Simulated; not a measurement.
# CH6BN: a spread of methods and bases

How do the results and run time of CH6BN respond when the settings are drawn wide?

The runs use an electronic-structure code, Gaussian basis; the settings change from run to run.

## Step 1: The relaxed structure

The geometry comes from an earlier relaxation with PBE0-D4 in a triple-zeta def2 set; it is a stationary point, not always the lowest conformer.

SMILES `BNC`, 9 atoms, charge 0, spin multiplicity 1.

Atoms are counted from 1 here; the program's logs count them from 0.

Bond lengths: B1–N2 1.383 Å, B1–H4 1.199 Å, B1–H5 1.197 Å, N2–C3 1.444 Å, N2–H6 1.008 Å, C3–H7 1.090 Å, C3–H8 1.094 Å, C3–H9 1.094 Å. Angles: N2–B1–H4 118.9°, N2–B1–H5 118.8°, H4–B1–H5 122.3°, B1–N2–C3 126.9°, B1–N2–H6 119.2°, C3–N2–H6 113.9°, N2–C3–H7 109.0°, N2–C3–H8 111.6°, N2–C3–H9 111.6°, H7–C3–H8 108.3°, H7–C3–H9 108.3°, H8–C3–H9 108.0°.

## Step 2: B97M-V/cc-pVTZ

Set apart from the defaults: unrestricted orbitals, a grid of angular degree 11.

File in.yaml:

```yaml
crystal:
  periodic: [false, false, false]
  atoms:
    - {symbol: B, position_ang: [-0.798969, 0.735928, -0.884932]}
    - {symbol: N, position_ang: [0.123660, 0.493696, 0.116254]}
    - {symbol: C, position_ang: [0.559981, -0.794849, 0.601590]}
    - {symbol: H, position_ang: [-1.315514, -0.195331, -1.434982]}
    - {symbol: H, position_ang: [-1.054276, 1.869732, -1.172499]}
    - {symbol: H, position_ang: [0.560394, 1.274507, 0.581430]}
    - {symbol: H, position_ang: [0.041687, -1.576334, 0.046376]}
    - {symbol: H, position_ang: [1.637021, -0.932340, 0.464654]}
    - {symbol: H, position_ang: [0.334517, -0.921307, 1.665010]}
basis:
  gaussian: {orbitals: cc-pVTZ, final_grid: {core_spheres: 5, valence_spheres: 4, degree: 11}}
magnetization: {spin_polarized: true, initial_magnetization: 0}
hamiltonian: {xc: {name: B97M-V}}
output: {forces: true}
```

Started as:

```
$ dft run in.yaml --threads 4 --pin off --events-out ev --progress --plain --max-ram 10444MiB
```

What it wrote:

```text
Functional definition: B97M-V
  name "B97M-V"
  cite "Mardirossian & Head-Gordon, J. Chem. Phys. 142, 074111 (2015) doi:10.1063/1.4907719"
  cite "Becke, J. Chem. Phys. 107, 8554 (1997) doi:10.1063/1.475007"
  cite "Vydrov & Van Voorhis, J. Chem. Phys. 133, 244103 (2010) doi:10.1063/1.3521275"
  # Of w^i u^j: cxij and so on, Table III.
  parameter cx00 = 1.000
  parameter cx01 = 1.308
  parameter cx02 = 1.901
  parameter cx10 = 0.416
  parameter cx11 = 3.070
  parameter css00 = 1.000
  parameter css02 = -1.855
  parameter css10 = -5.668
  parameter css32 = -20.497
  parameter css42 = -20.364
  parameter cos00 = 1.000
  parameter cos01 = 1.573
  parameter cos03 = -6.298
  parameter cos10 = 2.535
  parameter cos32 = -6.427
  parameter b = 6.0
  parameter c = 0.01
  gx(w, u) = cx00 + cx01*u + cx02*u^2 + (cx10 + cx11*u)*w
  gss(w, u) = css00 + css02*u^2 + css10*w + (css32*w^3 + css42*w^4)*u^2
  gos(w, u) = cos00 + cos01*u + cos03*u^3 + cos10*w + cos32*w^3*u^2
  exchange = spin_sum(e_x_unif_s*gx(b97_w, b97_u_x))
  correlation = spin_sum(e_c_pw_mod_same_spin*gss(b97_w, b97_u_same))
      + integral(e_c_pw_mod_opposite_spin*gos(b97_w_opposite, b97_u_opposite)) + vv10(b, c)
911 factors; their error is unknown
mean field evaluation 1: about -3296.0632 eV, gradient 3.9e1 eV
mean field evaluation 2: about -3283.1584 eV, gradient 6.3e1 eV
mean field evaluation 4: about -3302.9789 eV, gradient 3.1e0 eV
mean field evaluation 8: about -3303.0282 eV, gradient 1.7e-1 eV
mean field evaluation 16: about -3303.0074 eV, gradient 3.2e-4 eV
mean field -3303.00740385 eV, -121.3832832327 hartree, gradient 2.1e-5 eV, S^2 0.000000; 0 other end points of the search recorded, 0 dependent functions left out
the calculation of the forces begins
reference -3303.00743948 eV, -121.3832845420 hartree; 12, 12 occupied and 162, 162 virtual orbitals, 911 factors
Total energy: -3303.00743948 eV, -121.3832845420 hartree
Atom 0 at    -0.798969     0.735928    -0.884932 Å, force    -0.030441    -0.021164    -0.032407 eV/Å
Atom 1 at     0.123660     0.493696     0.116254 Å, force    -0.126060     0.107662    -0.137974 eV/Å
Atom 2 at     0.559981    -0.794849     0.601590 Å, force     0.243128    -0.177981     0.265301 eV/Å
Atom 3 at    -1.315514    -0.195331    -1.434982 Å, force     0.065416     0.141384     0.069566 eV/Å
Atom 4 at    -1.054276     1.869732    -1.172499 Å, force     0.065454    -0.113324     0.072164 eV/Å
Atom 5 at     0.560394     1.274507     0.581430 Å, force    -0.016777    -0.102562    -0.016938 eV/Å
Atom 6 at     0.041687    -1.576334     0.046376 Å, force     0.126548     0.058497     0.135670 eV/Å
Atom 7 at     1.637021    -0.932340     0.464654 Å, force    -0.284324     0.054160    -0.066525 eV/Å
Atom 8 at     0.334517    -0.921307     1.665010 Å, force    -0.042944     0.053328    -0.288858 eV/Å
Dipole moment:     0.301280    -0.084639     0.327062 e Å
```

Run time: 2 s. Hardware: 4 threads of Arm Neoverse V2, shared host.

Largest force 0.401 eV/Å, dipole 2.17 D, ⟨S²⟩ 0.000.

## Step 3: RPBE/aug-cc-pVDZ

Set apart from the defaults: atoms shaken by 0.08 Å, D3(BJ) with three-body dispersion, high accuracy.

File in.yaml:

```yaml
crystal:
  periodic: [false, false, false]
  atoms:
    - {symbol: B, position_ang: [-0.716466, 0.601345, -0.859632]}
    - {symbol: N, position_ang: [0.137684, 0.396564, 0.034880]}
    - {symbol: C, position_ang: [0.643509, -0.855848, 0.384474]}
    - {symbol: H, position_ang: [-1.250750, -0.065989, -1.480159]}
    - {symbol: H, position_ang: [-1.058540, 2.053864, -1.240001]}
    - {symbol: H, position_ang: [0.534312, 1.255431, 0.599637]}
    - {symbol: H, position_ang: [0.026379, -1.680337, 0.139117]}
    - {symbol: H, position_ang: [1.511322, -0.844869, 0.585909]}
    - {symbol: H, position_ang: [0.237703, -0.859432, 1.658642]}
basis:
  gaussian: {orbitals: aug-cc-pVDZ}
hamiltonian: {xc: {name: RPBE}, dispersion: d3bjatm}
accuracy: high
output: {forces: true}
```

Same command.

What it wrote:

```text
Functional definition: RPBE
  name "RPBE"
  cite "Hammer, Hansen & Nørskov, Phys. Rev. B 59, 7413 (1999) doi:10.1103/PhysRevB.59.7413"
  cite "Perdew, Burke & Ernzerhof, Phys. Rev. Lett. 77, 3865 (1996) doi:10.1103/PhysRevLett.77.3865"
  parameter kappa = 0.804
  parameter beta = 0.06672455060314922
  exchange = rpbe_x(kappa = kappa, mu = beta*pi^2/3)
  correlation = pbe_c(beta = beta)
2458 factors; integrals over basis functions are off by at most 3.3e-9 eV
mean field evaluation 1: about -3284.2419 eV, gradient 7.5e1 eV
mean field evaluation 2: about -3238.0605 eV, gradient 1.5e2 eV
mean field evaluation 4: about -3297.7357 eV, gradient 1.6e1 eV
mean field evaluation 8: about -3298.2974 eV, gradient 2.7e-1 eV
mean field evaluation 16: about -3298.2977 eV, gradient 2.2e-5 eV
mean field -3298.29765279 eV, -121.2102030736 hartree, gradient 1.3e-8 eV, S^2 0.000000; 0 other end points of the search recorded, 0 dependent functions left out
the calculation of the forces begins
reference -3298.29766240 eV, -121.2102034268 hartree; 12, 12 occupied and 111, 111 virtual orbitals, 2458 factors
Total energy: -3299.01830586 eV, -121.2366865853 hartree
Atom 0 at    -0.716466     0.601345    -0.859632 Å, force    -4.232762     7.934249    -4.379308 eV/Å
Atom 1 at     0.137684     0.396564     0.034880 Å, force     5.537389     2.501299     5.185329 eV/Å
Atom 2 at     0.643509    -0.855848     0.384474 Å, force   -12.842088     0.257048     4.241560 eV/Å
Atom 3 at    -1.250750    -0.065989    -1.480159 Å, force    -2.275654    -3.612864    -2.728246 eV/Å
Atom 4 at    -1.058540     2.053864    -1.240001 Å, force     0.596182    -2.391680     0.907607 eV/Å
Atom 5 at     0.534312     1.255431     0.599637 Å, force    -0.733751    -2.206705    -1.365344 eV/Å
Atom 6 at     0.026379    -1.680337     0.139117 Å, force    -0.103419    -1.188245    -1.365322 eV/Å
Atom 7 at     1.511322    -0.844869     0.585909 Å, force    13.013076    -0.768053     1.783123 eV/Å
Atom 8 at     0.237703    -0.859432     1.658642 Å, force     1.041028    -0.525050    -2.279399 eV/Å
Dipole moment:     0.378164    -0.277952     0.383350 e Å
```

Wall time 2.7 s (4 threads of Arm Neoverse V2, shared host); peak memory 0.38 GiB.

Largest force 13.527 eV/Å, dipole 2.91 D.

## Step 4: BLYP/def2-SVP

Options: charge +1, multiplicity 2, D3(BJ) with three-body dispersion, high accuracy, the search for lower states set to full.

File in.yaml:

```yaml
crystal:
  periodic: [false, false, false]
  atoms:
    - {symbol: B, position_ang: [-0.798969, 0.735928, -0.884932]}
    - {symbol: N, position_ang: [0.123660, 0.493696, 0.116254]}
    - {symbol: C, position_ang: [0.559981, -0.794849, 0.601590]}
    - {symbol: H, position_ang: [-1.315514, -0.195331, -1.434982]}
    - {symbol: H, position_ang: [-1.054276, 1.869732, -1.172499]}
    - {symbol: H, position_ang: [0.560394, 1.274507, 0.581430]}
    - {symbol: H, position_ang: [0.041687, -1.576334, 0.046376]}
    - {symbol: H, position_ang: [1.637021, -0.932340, 0.464654]}
    - {symbol: H, position_ang: [0.334517, -0.921307, 1.665010]}
basis:
  gaussian: {orbitals: def2-SVP}
total_charge: 1
magnetization: {spin_polarized: true, initial_magnetization: 1}
hamiltonian: {xc: {name: BLYP}, dispersion: d3bjatm}
accuracy: high
scf: {lower_state_search: full}
output: {forces: true}
```

The command is unchanged.

What it wrote:

```text
Functional definition: BLYP
  name "BLYP"
  cite "Becke, Phys. Rev. A 38, 3098 (1988) doi:10.1103/PhysRevA.38.3098"
  cite "Lee, Yang & Parr, Phys. Rev. B 37, 785 (1988) doi:10.1103/PhysRevB.37.785"
  parameter beta = 0.0042
  parameter a = 0.04918
  parameter b = 0.132
  parameter c = 0.2533
  parameter d = 0.349
  exchange = b88_x(beta = beta)
  correlation = lyp_c(a = a, b = b, c = c, d = d)
1781 factors; integrals over basis functions are off by at most 3.5e-9 eV
mean field evaluation 1: about -3266.9637 eV, gradient 6.5e1 eV
mean field evaluation 2: about -3266.9557 eV, gradient 6.5e1 eV
mean field evaluation 4: about -3283.5542 eV, gradient 2.1e1 eV
mean field evaluation 8: about -3287.4351 eV, gradient 2.5e0 eV
mean field evaluation 16: about -3287.4796 eV, gradient 7.2e-1 eV
mean field evaluation 32: about -3287.4479 eV, gradient 7.0e-1 eV
mean field evaluation 64: about -3264.3149 eV, gradient 4.2e1 eV
mean field evaluation 96: about -3287.4766 eV, gradient 6.3e-1 eV
mean field evaluation 128: about -3287.4790 eV, gradient 7.3e-1 eV
mean field -3287.48309681 eV, -120.8127754718 hartree, gradient 2.1e-8 eV, S^2 0.753407; 9 other end points of the search recorded, 0 dependent functions left out
the calculation of the forces begins
reference -3287.48314819 eV, -120.8127773601 hartree; 12, 11 occupied and 60, 61 virtual orbitals, 1781 factors
Total energy: -3287.73763585 eV, -120.8221296087 hartree
Atom 0 at    -0.798969     0.735928    -0.884932 Å, force    -2.888903     0.694325    -3.151151 eV/Å
Atom 1 at     0.123660     0.493696     0.116254 Å, force     2.627515    -2.146422     3.021374 eV/Å
Atom 2 at     0.559981    -0.794849     0.601590 Å, force    -1.022928     0.500166    -1.899587 eV/Å
Atom 3 at    -1.315514    -0.195331    -1.434982 Å, force    -0.267667    -0.143021     0.151731 eV/Å
Atom 4 at    -1.054276     1.869732    -1.172499 Å, force     0.231732     0.178201    -0.220472 eV/Å
Atom 5 at     0.560394     1.274507     0.581430 Å, force     0.366804     1.038008     0.872654 eV/Å
Atom 6 at     0.041687    -1.576334     0.046376 Å, force    -0.256998    -0.395456    -0.251017 eV/Å
Atom 7 at     1.637021    -0.932340     0.464654 Å, force     1.099696     0.075218     0.324614 eV/Å
Atom 8 at     0.334517    -0.921307     1.665010 Å, force     0.110749     0.198981     1.151853 eV/Å
Dipole moment:     0.275266     0.002065     0.307786 e Å
```

Wall time 4.2 s (4 threads of Arm Neoverse V2, shared host).

Largest force 4.543 eV/Å, ⟨S²⟩ 0.753.

## Step 5: PBE0/aug-pcseg-2

Edit in.yaml of step 4 so:

```diff
@@ -13,8 +13,3 @@
 basis:
-  gaussian: {orbitals: def2-SVP}
-total_charge: 1
-magnetization: {spin_polarized: true, initial_magnetization: 1}
-hamiltonian: {xc: {name: BLYP}, dispersion: d3bjatm}
-accuracy: high
-scf: {lower_state_search: full}
-output: {forces: true}
+  gaussian: {orbitals: aug-pcseg-2}
+hamiltonian: {xc: {name: PBE0}}
```

Same command.

What it wrote:

```text
Functional definition: PBE0
  name "PBE0"
  cite "Adamo & Barone, J. Chem. Phys. 110, 6158 (1999) doi:10.1063/1.478522"
  cite "Perdew, Burke & Ernzerhof, Phys. Rev. Lett. 77, 3865 (1996) doi:10.1103/PhysRevLett.77.3865"
  parent pbe
  parameter a = 0.25
  parameter kappa = 0.804
  parameter beta = 0.06672455060314922
  exchange = (1 - a)*pbe_x(kappa = kappa, mu = beta*pi^2/3) + a*exact_x
  correlation = pbe_c(beta = beta)
954 factors; their error is unknown
mean field evaluation 1: about -3291.3112 eV, gradient 5.9e1 eV
mean field evaluation 2: about -3283.2061 eV, gradient 8.2e1 eV
mean field evaluation 4: about -3298.9092 eV, gradient 3.6e0 eV
mean field evaluation 8: about -3298.9399 eV, gradient 3.0e-2 eV
mean field evaluation 16: about -3298.9246 eV, gradient 2.6e-5 eV
mean field -3298.92456291 eV, -121.2332415956 hartree, gradient 2.6e-5 eV, S^2 0.000000; 0 other end points of the search recorded, 0 dependent functions left out
reference -3298.92460457 eV, -121.2332431266 hartree; 12, 12 occupied and 264, 264 virtual orbitals, 954 factors
Total energy: -3298.92460457 eV, -121.2332431266 hartree
```

Wall time 1.9 s (4 threads of Arm Neoverse V2, shared host); peak memory 0.6 GiB.

## Step 6: r2SCAN50/6-31G

This run has atoms shaken by 0.15 Å, density fitting with def2-universal-jkfit, D4 dispersion.

File in.yaml:

```yaml
crystal:
  periodic: [false, false, false]
  atoms:
    - {symbol: B, position_ang: [-0.609876, 0.853137, -0.760820]}
    - {symbol: N, position_ang: [0.013034, 0.631384, 0.177212]}
    - {symbol: C, position_ang: [0.643979, -0.684539, 0.726066]}
    - {symbol: H, position_ang: [-1.329831, -0.275734, -1.411239]}
    - {symbol: H, position_ang: [-0.942855, 1.962353, -1.106384]}
    - {symbol: H, position_ang: [0.456995, 1.245935, 0.270087]}
    - {symbol: H, position_ang: [0.231885, -1.626535, 0.207762]}
    - {symbol: H, position_ang: [1.761282, -1.074470, 0.414078]}
    - {symbol: H, position_ang: [0.153496, -1.187916, 1.636340]}
basis:
  gaussian: {orbitals: 6-31G, fitting: {mean_field: def2-universal-jkfit}}
hamiltonian: {xc: {name: r2SCAN50}, dispersion: d4}
```

Launched as before.

What it wrote:

```text
Functional definition: r2SCAN50
  name "r2SCAN50"
  cite "Bursch, Neugebauer, Ehlert & Grimme, J. Chem. Phys. 156, 134105 (2022) doi:10.1063/5.0086040"
  cite "Furness, Kaplan, Ning, Perdew & Sun, J. Phys. Chem. Lett. 11, 8208 (2020) doi:10.1021/acs.jpclett.0c02405"
  cite "Furness, Kaplan, Ning, Perdew & Sun, J. Phys. Chem. Lett. 11, 9248 (2020) doi:10.1021/acs.jpclett.0c03077"
  parent r2scan
  parameter a = 0.5
  parameter k0 = 0.174
  parameter k1 = 0.065
  parameter a1 = 4.9479
  exchange = (1 - a)*r2scan_x(k0 = k0, k1 = k1, a1 = a1) + a*exact_x
  correlation = r2scan_c
335 factors; integrals over basis functions are off by at most 1.0e-1 eV
mean field evaluation 1: about -3287.3289 eV, gradient 3.9e1 eV
mean field evaluation 2: about -3287.8579 eV, gradient 3.6e1 eV
mean field evaluation 4: about -3290.5510 eV, gradient 6.1e-1 eV
mean field evaluation 8: about -3290.5542 eV, gradient 7.4e-3 eV
mean field -3290.55418555 eV, -120.9256359011 hartree, gradient 1.5e-5 eV, S^2 0.000000; 0 other end points of the search recorded, 0 dependent functions left out
reference -3290.55418920 eV, -120.9256360353 hartree; 12, 12 occupied and 27, 27 virtual orbitals, 335 factors
Total energy: -3290.58997622 eV, -120.9269511841 hartree
```

Wall time 0.5 s (4 threads of Arm Neoverse V2, shared host).

[end of part 1 of 2]
